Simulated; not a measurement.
Data sheet: GeO$_{2}$ (DFT)

GeO₂:
```yaml
crystal:
  lattice:
    - [4.42833, 0.00000, 0.00000]
    - [0.00000, 4.42833, 0.00000]
    - [0.00000, 0.00000, 2.88437]
  atoms:
    - { symbol: Ge, position: [0.50000, 0.50000, 0.50000] }
    - { symbol: Ge, position: [0.00000, 0.00000, 0.00000] }
    - { symbol: O, position: [0.69370, 0.69370, 0.00000] }
    - { symbol: O, position: [0.30630, 0.30630, 0.00000] }
    - { symbol: O, position: [0.80630, 0.19370, 0.50000] }
    - { symbol: O, position: [0.19370, 0.80630, 0.50000] }
```

Space group P4_2/mnm (No. 136), rutile; conventional cell a = 4.4283 Å, b = 4.4283 Å, c = 2.8844 Å, α = 90.00°, β = 90.00°, γ = 90.00°.

Method: the unnamed program at the PBEsol level (PAW). Structure relaxed to zero pressure with the same functional. Other levels are named where they apply.

Cell and energy:

```json
{
 "volume_per_atom": "9.43 Å³",
 "density": "6.14 g/cm³",
 "Formation energy from the elements (no fitted shifts)": "-1.70 eV/atom"
}
```

Electronic structure:

```json
{
  "band_gap": "1.56 eV (direct)",
  "valence_band_maximum": "at Γ",
  "conduction_band_minimum": "at Γ",
  "electron_effective_mass": "0.20, 0.24, 0.24 mₑ (principal values)",
  "Electron effective mass with spin–orbit coupling": "0.20, 0.24, 0.24 mₑ (principal values)",
  "hole_effective_mass": "1.1, 1.1, 1.8 mₑ (principal values)",
  "Hole effective mass with spin–orbit coupling": "1.1, 1.1, 1.8 mₑ (principal values)",
  "HSE06 gap on the PBEsol cell": "3.54 eV",
  "Gap with spin–orbit coupling": "1.56 eV"
}
```

Mechanics:

```json
{
 "Bulk modulus (Birch–Murnaghan fit)": "217 GPa",
 "Pressure derivative B′": "6.1",
 "Elastic constants (relaxed ions, GPa)": "C11 = 291, C12 = 172, C13 = 167, C33 = 536, C44 = 141, C66 = 244",
 "mechanical_stability": "stable (all eigenvalues of C positive)",
 "hill_bulk_and_shear_moduli": "229 and 132 GPa",
 "Young's modulus": "332 GPa",
 "Poisson's ratio": "0.26",
 "debye_temperature_from_the_elastic_constants": "726 K"
}
```

Dielectric response:

```json
{
 "Electronic dielectric constant ε∞ (DFPT)": "4.37 (xx = yy), 4.67 (zz)",
 "Static dielectric constant ε0 (ions relaxed, cell fixed)": "15.6 (xx = yy), 11.1 (zz)",
 "Born charges (a third of the trace)": "Ge +4.23, O -2.12 e"
}
```

Phonons:

```json
{
 "Highest zone-centre frequency (without LO–TO term)": "817 cm⁻¹",
 "zone_centre_stability": "no imaginary mode at Γ",
 "dynamical_stability_on_the_path": "stable (no imaginary branch)",
 "zero_point_energy": "80.8 meV/atom",
 "Vibrational entropy at 300 K": "14.4 J/(K·mol of atoms)"
}
```

Measured values beside these (the calculation is for a static lattice, so differences also hold thermal and zero-point effects unless the basis says static lattice):

| quantity | measured | PBEsol | basis and source |
|---|---|---|---|
| gap (eV) | 4.68 | 1.56 (1.56 with spin–orbit coupling); HSE06 3.54 | direct (forbidden), UV absorption; temperature not stated; as given in Kelsey A. Mengle, Sieun Chae, Emmanouil Kioupakis, Journal of Applied Physics (2019), arXiv:1905.10301 |
| a (Å) | 4.397 | 4.428 | temperature not stated; as given in Shoichiro Saito, Tomoya Ono, Japanese Journal of Applied Physics (2011), arXiv:1008.4998 |
| c (Å) | 2.862 | 2.884 | room temperature; as given in Zenji Hiroi, Progress in Solid State Chemistry (2015), arXiv:1503.02262 |
| C11 (GPa) | 337 | 291 | temperature not stated; as given in Cem Sevik, Ceyhun Bulutay, Journal of Materials Science (2007), arXiv:cond-mat/0610176 |
| C12 (GPa) | 188 | 172 | temperature not stated; as given in Cem Sevik, Ceyhun Bulutay, Journal of Materials Science (2007), arXiv:cond-mat/0610176 |
| C13 (GPa) | 187 | 167 | temperature not stated; as given in Cem Sevik, Ceyhun Bulutay, Journal of Materials Science (2007), arXiv:cond-mat/0610176 |
| C33 (GPa) | 599 | 536 | temperature not stated; as given in Cem Sevik, Ceyhun Bulutay, Journal of Materials Science (2007), arXiv:cond-mat/0610176 |
| C44 (GPa) | 162 | 141 | temperature not stated; as given in Cem Sevik, Ceyhun Bulutay, Journal of Materials Science (2007), arXiv:cond-mat/0610176 |

The PBEsol relaxation kept the symmetry of its start. The references are the lowest solids computed at this level, not always the standard phases (solids in place of the gases). Scalar-relativistic: spin–orbit coupling is off unless named, which matters more the heavier the elements.

Potentials: the earlier of the program's two PAW sets. The files were generated under PBE; for other functionals the program regenerates the frozen cores, and for LDA and PBEsol the local potential too.
